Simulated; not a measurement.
System: cubic perovskite KTaO₃. Method: HSE06 (plane waves, PAW).

Run with plane-wave cutoff 520 eV, 6×6×6 k mesh, scalar-relativistic PAW data made under PBE.

Computed at the level's own relaxed cell.

```xyz
5
Lattice="3.9862 0.0000 0.0000 0.0000 3.9862 0.0000 0.0000 0.0000 3.9862" Properties=species:S:1:pos:R:3 pbc="T T T"
K      0.0000     0.0000     0.0000
Ta     1.9931     1.9931     1.9931
O      1.9931     0.0000     1.9931
O      0.0000     1.9931     1.9931
O      1.9931     1.9931     0.0000
```

**Question.** Give the elastic tensor (Voigt notation, GPa, ions relaxed, in the Cartesian axes of the cell as printed).

**Answer.** 
```
  465.6    85.1    85.1     0.0     0.0     0.0
   85.1   465.6    85.1     0.0     0.0     0.0
   85.1    85.1   465.6     0.0     0.0     0.0
    0.0     0.0     0.0   109.5     0.0     0.0
    0.0     0.0     0.0     0.0   109.5     0.0
    0.0     0.0     0.0     0.0     0.0   109.5
```

Measured, for comparison: elastic constant C11 431 GPa, elastic constant C12 103 GPa, elastic constant C44 109 GPa (temperature not stated, no zero-point or thermal correction; as tabulated in arXiv:2111.11352). Computed less measured: elastic constant C11 +8 %, elastic constant C12 -17 %, elastic constant C44 higher by less than 1 %.

Note: the relaxation could not lower the start's symmetry, so the cell can be a saddle point above a distorted one.

Spin–orbit coupling is not included.

The computed numbers hold no vibrational or temperature effects.
